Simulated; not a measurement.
# SiH₃O (doublet): one geometry, many settings at distance O1–H3 along a hydrogen transfer = 1.551 Å

What do other methods and options give for SiH₃O (doublet) at this geometry, and how long do they take?

Program: an electronic-structure code, Gaussian basis. Level of theory: the settings change from run to run. These are calculated values, not measurements.

8 further runs of the same task are left out: 1 for a mislabelled method, 7 that didn't finish.

## (1) What is computed

The geometry derives from fragments relaxed apart (PBE0/def2-TZVP) and kept rigid, so it is no stationary point. A hydrogen atom is moved between rigid fragments.

5 atoms, charge 0, spin multiplicity 2.

Atoms are counted from 1 here; the program's logs count them from 0.

Bond lengths: O1–H2 0.960 Å, H3–Si4 1.539 Å, Si4–H5 1.532 Å. Angles: H3–Si4–H5 105.0°.

## (2) CASSCF(1,2)/cc-pVDZ

File in.yaml:

```yaml
crystal:
  periodic: [false, false, false]
  atoms:
    - {symbol: O, position_ang: [-1.944658, 0.011831, 0.000000]}
    - {symbol: H, position_ang: [-2.193967, 0.938406, 0.000000]}
    - {symbol: H, position_ang: [-0.393658, 0.011831, 0.000000]}
    - {symbol: Si, position_ang: [1.145342, 0.011831, 0.000000]}
    - {symbol: H, position_ang: [1.541777, -1.467683, 0.000000]}
basis:
  gaussian: {orbitals: cc-pVDZ}
magnetization: {spin_polarized: false, initial_magnetization: 1}
correlation: {active_space: {window: {electrons: 1, orbitals: 2}}}
scf: {lower_state_search: off}
```

Started as:

```sh
dft run in.yaml --threads 1 --pin off --events-out ev --progress --plain --max-ram 2393MiB
```

The program printed:

```text
Functional definition: HF
  name "HF"
  cite "Fock, Z. Phys. 61, 126 (1930) doi:10.1007/BF01340294"
  parent pbe
  exchange = exact_x
  correlation = 0
these checks for a lower state are left out or cut short: stability, starts, cluster_reference, orbital_swaps, neighbouring_geometries, increment
443 factors; integrals over basis functions are off by at most 1.5e-3 eV
mean field evaluation 1: about -9935.7853 eV, gradient 4.4e1 eV
mean field evaluation 2: about -9935.8088 eV, gradient 4.4e1 eV
mean field evaluation 4: about -9940.2543 eV, gradient 1.1e1 eV
mean field evaluation 8: about -9942.0175 eV, gradient 6.3e0 eV
mean field evaluation 16: about -9942.5293 eV, gradient 3.8e-4 eV
mean field -9942.52930960 eV, -365.3812128392 hartree, gradient 4.3e-6 eV, S^2 0.750000; 0 other end points of the search recorded, 0 dependent functions left out
reference -9942.52930960 eV, -365.3812128392 hartree; 13, 12 occupied and 34, 35 virtual orbitals, 443 factors
state -9942.52930960 eV, -365.3812128392 hartree
Total energy: -9942.52930960 eV, -365.3812128392 hartree
Checks for a lower state left out: stability, starts, cluster_reference, orbital_swaps, neighbouring_geometries, increment
```

Wall time 0.18 s (1 thread of Intel Xeon 6975P-C, shared host).

From the report: 2 determinants; active occupations 1.00, 0.00. With so small a space the active step adds no correlation: the energy is the mean field's.

## (3) CISD/def2-SVP

Changes to in.yaml since step 2:

```diff
@@ -9,5 +9,5 @@
 basis:
-  gaussian: {orbitals: cc-pVDZ}
+  gaussian: {orbitals: def2-SVP}
 magnetization: {spin_polarized: false, initial_magnetization: 1}
-correlation: {active_space: {window: {electrons: 1, orbitals: 2}}}
-scf: {lower_state_search: off}
+correlation: {active_space: {ras: {orbitals: [6, 1, 34], electrons: 13, max_holes: 2, max_particles: 2}, fixed_orbitals: true}}
+output: {forces: true}
```

Launched as before.

The program printed (excerpt; [...] marks lines left out):

```text
Functional definition: HF
  name "HF"
  cite "Fock, Z. Phys. 61, 126 (1930) doi:10.1007/BF01340294"
  parent pbe
[...]
453 factors; integrals over basis functions are off by at most 1.4e-3 eV
[...]
mean field -9938.11745071 eV, -365.2190800157 hartree, gradient 1.9e-6 eV, S^2 0.750000; 14 other end points of the search recorded, 0 dependent functions left out
reference -9938.11745071 eV, -365.2190800157 hartree; 13, 12 occupied and 34, 35 virtual orbitals, 453 factors
state -9945.46859778 eV, -365.4892296878 hartree
[...]
Total energy: -9945.46859778 eV, -365.4892296878 hartree
Atom 0 at    -1.944658     0.011831     0.000000 Å, force    -0.597987    -0.845697    -0.000000 eV/Å
Atom 1 at    -2.193967     0.938406     0.000000 Å, force     0.194354     0.650037     0.000000 eV/Å
Atom 2 at    -0.393658     0.011831     0.000000 Å, force     0.155882    -0.426563    -0.000000 eV/Å
Atom 3 at     1.145342     0.011831     0.000000 Å, force     0.907657     0.477401     0.000000 eV/Å
Atom 4 at     1.541777    -1.467683     0.000000 Å, force    -0.659905     0.144823    -0.000000 eV/Å
Dipole moment:    -0.023404     0.210655    -0.000000 e Å
```

Wall time 5 s (1 thread of Intel Xeon 6975P-C, shared host).

From the report: 58,241 determinants.

## (4) MRCISD+Q(relaxed)(13,7)/STO-3G

Changes to in.yaml since step 3:

```diff
@@ -9,5 +9,4 @@
 basis:
-  gaussian: {orbitals: def2-SVP}
+  gaussian: {orbitals: STO-3G}
 magnetization: {spin_polarized: false, initial_magnetization: 1}
-correlation: {active_space: {ras: {orbitals: [6, 1, 34], electrons: 13, max_holes: 2, max_particles: 2}, fixed_orbitals: true}}
-output: {forces: true}
+correlation: {method: fic_mrcisd_q_relaxed, electrons: outside_noble_gas, active_space: {window: {electrons: 13, orbitals: 7}, states: [{multiplicity: 2, weights: [1, 0.5, 1, 0.5]}]}}
```

The command is unchanged.

The program printed:

```text
Functional definition: HF
  name "HF"
  cite "Fock, Z. Phys. 61, 126 (1930) doi:10.1007/BF01340294"
  parent pbe
  exchange = exact_x
  correlation = 0
267 factors; integrals over basis functions are off by at most 4.3e-8 eV
mean field evaluation 1: about -9814.7319 eV, gradient 3.0e1 eV
mean field evaluation 2: about -9814.7981 eV, gradient 3.0e1 eV
mean field evaluation 4: about -9817.2953 eV, gradient 2.0e1 eV
mean field evaluation 8: about -9823.1253 eV, gradient 3.3e0 eV
mean field evaluation 16: about -9823.1963 eV, gradient 1.3e-6 eV
mean field evaluation 32: about -9823.1554 eV, gradient 5.1e-1 eV
mean field evaluation 64: about -9816.8890 eV, gradient 1.5e1 eV
mean field -9823.19629439 eV, -360.9958054174 hartree, gradient 9.7e-6 eV, S^2 0.750000; 9 other end points of the search recorded, 0 dependent functions left out
[... 1 line left out ...]
state -9823.04301493 eV, -360.9901725011 hartree
state -9822.48760921 eV, -360.9697617171 hartree
state -9817.21209650 eV, -360.7758902011 hartree
state -9814.68708841 eV, -360.6830978652 hartree
contracted CI cycle   1: correlation 0.00000000 eV, 0.0000000000 hartree, residual 9.51e0 eV
contracted CI cycle   2: correlation -2.14160154 eV, -0.0787024050 hartree, residual 2.61e0 eV
contracted CI cycle   3: correlation -2.33087354 eV, -0.0856580226 hartree, residual 8.47e-1 eV
contracted CI cycle   4: correlation -2.35460312 eV, -0.0865300687 hartree, residual 3.64e-1 eV
contracted CI cycle   5: correlation -2.36000689 eV, -0.0867286536 hartree, residual 1.88e-1 eV
contracted CI cycle   6: correlation -2.36139029 eV, -0.0867794925 hartree, residual 8.66e-2 eV
contracted CI cycle   7: correlation -2.36166071 eV, -0.0867894303 hartree, residual 3.72e-2 eV
contracted CI cycle   8: correlation -2.36170264 eV, -0.0867909712 hartree, residual 1.35e-2 eV
contracted CI cycle   9: correlation -2.36170790 eV, -0.0867911645 hartree, residual 4.57e-3 eV
contracted CI cycle  10: correlation -2.36170847 eV, -0.0867911854 hartree, residual 1.11e-3 eV
state -9823.04301493 eV, -360.9901725011 hartree; corrected -9825.58430851 eV, -361.0835633176 hartree
contracted CI cycle   1: correlation 0.00000000 eV, 0.0000000000 hartree, residual 9.55e0 eV
contracted CI cycle   2: correlation -2.08035805 eV, -0.0764517484 hartree, residual 2.77e0 eV
contracted CI cycle   3: correlation -2.28641137 eV, -0.0840240681 hartree, residual 6.55e-1 eV
contracted CI cycle   4: correlation -2.30127932 eV, -0.0845704550 hartree, residual 2.77e-1 eV
contracted CI cycle   5: correlation -2.30463336 eV, -0.0846937137 hartree, residual 1.20e-1 eV
contracted CI cycle   6: correlation -2.30511106 eV, -0.0847112688 hartree, residual 5.19e-2 eV
contracted CI cycle   7: correlation -2.30518384 eV, -0.0847139436 hartree, residual 1.54e-2 eV
contracted CI cycle   8: correlation -2.30519085 eV, -0.0847142012 hartree, residual 4.16e-3 eV
contracted CI cycle   9: correlation -2.30519130 eV, -0.0847142176 hartree, residual 1.21e-3 eV
state -9822.48760921 eV, -360.9697617171 hartree; corrected -9824.95777242 eV, -361.0605385407 hartree
contracted CI cycle   1: correlation 0.00000000 eV, 0.0000000000 hartree, residual 9.00e0 eV
contracted CI cycle   2: correlation -2.03565540 eV, -0.0748089563 hartree, residual 2.66e0 eV
contracted CI cycle   3: correlation -2.33769106 eV, -0.0859085618 hartree, residual 1.66e0 eV
contracted CI cycle   4: correlation -2.46819988 eV, -0.0907046725 hartree, residual 1.09e0 eV
contracted CI cycle   5: correlation -2.60801101 eV, -0.0958426369 hartree, residual 1.52e0 eV
contracted CI cycle   6: correlation -2.34252453 eV, -0.0860861886 hartree, residual 2.10e0 eV
contracted CI cycle   7: correlation -2.46364913 eV, -0.0905374357 hartree, residual 7.46e-1 eV
contracted CI cycle   8: correlation -2.49115437 eV, -0.0915482347 hartree, residual 4.20e-1 eV
contracted CI cycle   9: correlation -2.49522458 eV, -0.0916978119 hartree, residual 4.04e-1 eV
contracted CI cycle  10: correlation -2.48295258 eV, -0.0912468243 hartree, residual 1.17e0 eV
[... 147 lines left out ...]
contracted CI cycle  32: correlation -4.79343462 eV, -0.1761554733 hartree, residual 1.85e-1 eV
contracted CI cycle  33: correlation -4.79463281 eV, -0.1761995057 hartree, residual 8.34e-2 eV
contracted CI cycle  34: correlation -4.79552946 eV, -0.1762324570 hartree, residual 1.85e-1 eV
contracted CI cycle  35: correlation -4.79467874 eV, -0.1762011938 hartree, residual 9.82e-2 eV
contracted CI cycle  36: correlation -4.79438362 eV, -0.1761903484 hartree, residual 7.36e-2 eV
contracted CI cycle  37: correlation -4.79455985 eV, -0.1761968248 hartree, residual 4.53e-2 eV
contracted CI cycle  38: correlation -4.79463614 eV, -0.1761996280 hartree, residual 3.00e-2 eV
contracted CI cycle  39: correlation -4.79523312 eV, -0.1762215667 hartree, residual 4.48e-1 eV
contracted CI cycle  40: correlation -4.79522307 eV, -0.1762211974 hartree, residual 4.29e-1 eV
contracted CI cycle  41: correlation -4.79460972 eV, -0.1761986574 hartree, residual 2.46e-2 eV
contracted CI cycle  42: correlation -4.79464112 eV, -0.1761998112 hartree, residual 1.74e-2 eV
contracted CI cycle  43: correlation -4.79452631 eV, -0.1761955921 hartree, residual 9.73e-2 eV
contracted CI cycle  44: correlation -4.79380417 eV, -0.1761690539 hartree, residual 1.01e0 eV
contracted CI cycle  45: correlation -4.79464340 eV, -0.1761998950 hartree, residual 1.80e-2 eV
contracted CI cycle  46: correlation -4.79475584 eV, -0.1762040271 hartree, residual 9.56e-2 eV
contracted CI cycle  47: correlation -4.79459219 eV, -0.1761980130 hartree, residual 2.29e-2 eV
contracted CI cycle  48: correlation -4.79511105 eV, -0.1762170810 hartree, residual 6.59e-1 eV
contracted CI cycle  49: correlation -4.79455744 eV, -0.1761967359 hartree, residual 5.16e-2 eV
contracted CI cycle  50: correlation -4.79472357 eV, -0.1762028411 hartree, residual 2.09e-1 eV
contracted CI cycle  51: correlation -4.79460350 eV, -0.1761984289 hartree, residual 9.02e-3 eV
contracted CI cycle  52: correlation -4.79461200 eV, -0.1761987412 hartree, residual 1.62e-2 eV
contracted CI cycle  53: correlation -4.79460287 eV, -0.1761984055 hartree, residual 9.85e-3 eV
contracted CI cycle  54: correlation -4.79461041 eV, -0.1761986827 hartree, residual 2.70e-2 eV
contracted CI cycle  55: correlation -4.79460601 eV, -0.1761985209 hartree, residual 3.32e-3 eV
contracted CI cycle  56: correlation -4.79460669 eV, -0.1761985460 hartree, residual 3.10e-3 eV
contracted CI cycle  57: correlation -4.79460597 eV, -0.1761985195 hartree, residual 3.97e-3 eV
contracted CI cycle  58: correlation -4.79460653 eV, -0.1761985400 hartree, residual 3.90e-3 eV
contracted CI cycle  59: correlation -4.79461019 eV, -0.1761986747 hartree, residual 1.84e-1 eV
contracted CI cycle  60: correlation -4.79460644 eV, -0.1761985368 hartree, residual 1.13e-3 eV
contracted CI cycle  61: correlation -4.79460634 eV, -0.1761985332 hartree, residual 1.98e-3 eV
contracted CI cycle  62: correlation -4.79460644 eV, -0.1761985369 hartree, residual 8.96e-4 eV
contracted CI cycle  63: correlation -4.79460647 eV, -0.1761985380 hartree, residual 9.48e-4 eV
contracted CI cycle  64: correlation -4.79460647 eV, -0.1761985378 hartree, residual 1.28e-3 eV
contracted CI cycle  65: correlation -4.79460638 eV, -0.1761985345 hartree, residual 1.20e-3 eV
contracted CI cycle  66: correlation -4.79460647 eV, -0.1761985378 hartree, residual 1.24e-3 eV
contracted CI cycle  67: correlation -4.79460631 eV, -0.1761985321 hartree, residual 1.92e-3 eV
contracted CI cycle  68: correlation -4.79460654 eV, -0.1761985403 hartree, residual 7.22e-3 eV
contracted CI cycle  69: correlation -4.79460637 eV, -0.1761985343 hartree, residual 1.20e-3 eV
contracted CI cycle  70: correlation -4.79460640 eV, -0.1761985353 hartree, residual 7.40e-4 eV
contracted CI cycle  71: correlation -4.79460638 eV, -0.1761985346 hartree, residual 3.97e-4 eV
contracted CI cycle  72: correlation -4.79460639 eV, -0.1761985348 hartree, residual 2.35e-4 eV
contracted CI cycle  73: correlation -4.79460639 eV, -0.1761985349 hartree, residual 2.50e-4 eV
contracted CI cycle  74: correlation -4.79460639 eV, -0.1761985349 hartree, residual 1.98e-4 eV
contracted CI cycle  75: correlation -4.79460639 eV, -0.1761985348 hartree, residual 1.76e-4 eV
contracted CI cycle  76: correlation -4.79460639 eV, -0.1761985348 hartree, residual 8.24e-5 eV
contracted CI cycle  77: correlation -4.79460639 eV, -0.1761985348 hartree, residual 9.95e-5 eV
contracted CI cycle  78: correlation -4.79460639 eV, -0.1761985348 hartree, residual 9.80e-5 eV
contracted CI cycle  79: correlation -4.79460639 eV, -0.1761985348 hartree, residual 1.71e-4 eV
contracted CI cycle  80: correlation -4.79460639 eV, -0.1761985348 hartree, residual 5.43e-5 eV
state -9814.68708841 eV, -360.6830978652 hartree; corrected -9820.88178705 eV, -360.9107488414 hartree
Total energy: -9822.94399978 eV, -360.9865337614 hartree
```

It took 3 s on 1 thread of Intel Xeon 6975P-C, shared host.

From the report: 6 determinants; active occupations (of the averaged states) 2.00, 2.00, 2.00, 1.83, 1.83, 1.67, 1.67.

## (5) CISD/6-31G*

Changes to in.yaml since step 4:

```diff
@@ -9,4 +9,4 @@
 basis:
-  gaussian: {orbitals: STO-3G}
+  gaussian: {orbitals: "6-31G*"}
 magnetization: {spin_polarized: false, initial_magnetization: 1}
-correlation: {method: fic_mrcisd_q_relaxed, electrons: outside_noble_gas, active_space: {window: {electrons: 13, orbitals: 7}, states: [{multiplicity: 2, weights: [1, 0.5, 1, 0.5]}]}}
+correlation: {active_space: {ras: {orbitals: [6, 1, 27], electrons: 13, max_holes: 2, max_particles: 2}, fixed_orbitals: true}}
```

Same command.

The program printed (excerpt; [...] marks lines left out):

```text
Functional definition: HF
  name "HF"
  cite "Fock, Z. Phys. 61, 126 (1930) doi:10.1007/BF01340294"
  parent pbe
[...]
386 factors; integrals over basis functions are off by at most 9.8e-4 eV
[...]
mean field -9941.70798065 eV, -365.3510295572 hartree, gradient 3.3e-6 eV, S^2 0.750000; 13 other end points of the search recorded, 0 dependent functions left out
reference -9941.70798065 eV, -365.3510295572 hartree; 13, 12 occupied and 27, 28 virtual orbitals, 386 factors
state -9948.27914925 eV, -365.5925155493 hartree
Total energy: -9948.27914925 eV, -365.5925155493 hartree
```

Run time: 2.2 s. Hardware: 1 thread of Intel Xeon 6975P-C, shared host.

From the report: 37,762 determinants.

## (6) All runs side by side

Where basis and cores are those of an earlier UCCSDT(Q)/cc-pVDZ run (-9950.9723 eV), and the state is the same kind, the miss against it is given.

| level | correlated | functions | energy (eV) | from UCCSDT(Q) (meV) | time |
| --- | --- | --- | --- | --- | --- |
| CASSCF(1,2)/cc-pVDZ |  | 47 | -9942.5293 | 8443.0 | 0.18 s |
| CISD/def2-SVP | outside noble gas | 47 | -9945.4686 |  | 5 s |
| MRCISD+Q(relaxed)(13,7)/STO-3G (mean of several states) | outside noble gas | 17 | -9822.9440 |  | 3 s |
| CISD/6-31G* | outside noble gas | 40 | -9948.2791 |  | 2.2 s |

## (7) Results

```
quantity                        value
    runs                            4
quickest  CASSCF(1,2)/cc-pVDZ, 0.18 s
 slowest           CISD/def2-SVP, 5 s
```

Total energies in different bases, with other cores or another treatment of relativity can't be set against each other. CISD/def2-SVP took 28 times as long as CASSCF(1,2)/cc-pVDZ; the jobs differ in more than the method. Hartree-Fock, CASSCF and CASCI lack dynamic correlation by design.
